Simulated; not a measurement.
ZnCu (CsCl type, Pm-3m), PBE in a plane-wave PAW code, all energies at zero smearing, with the estimated change up to a 700 eV cutoff added, with one set of potentials and settings (totals compare only within such a set). Cell of 2 atoms (1 Zn, 1 Cu): -9944.394 eV.

| element | reference phase | E (eV/atom) |
|---|---|---|
| Zn | C2/m, 3 atoms in the cell | -3319.0295 |
| Cu | Fm-3m, 1 atoms in the cell | -6625.1757 |

Formation energy per atom, worked out: (-9944.394 − 1×(-3319.0295) − 1×(-6625.1757))/2 = -0.095 eV/atom (-9 kJ per mol of atoms), at 0 K, without zero-point energy or fitted corrections.

Measured, for comparison: ΔH_f (eV/atom) -0.12 [temperature not stated; as given in Niraj K. Nepal, Santosh Adhikari, Bimal Neupane et al., Physical review. B. (2020), arXiv:2007.11150] against -0.09. The calculation is for a static lattice.

The cell was relaxed with PBE under the symmetry of its start. The run is not spin-polarised. The references are the lowest solids computed at this level, not always the standard phases.

Potentials: the later of the program's two PAW sets.
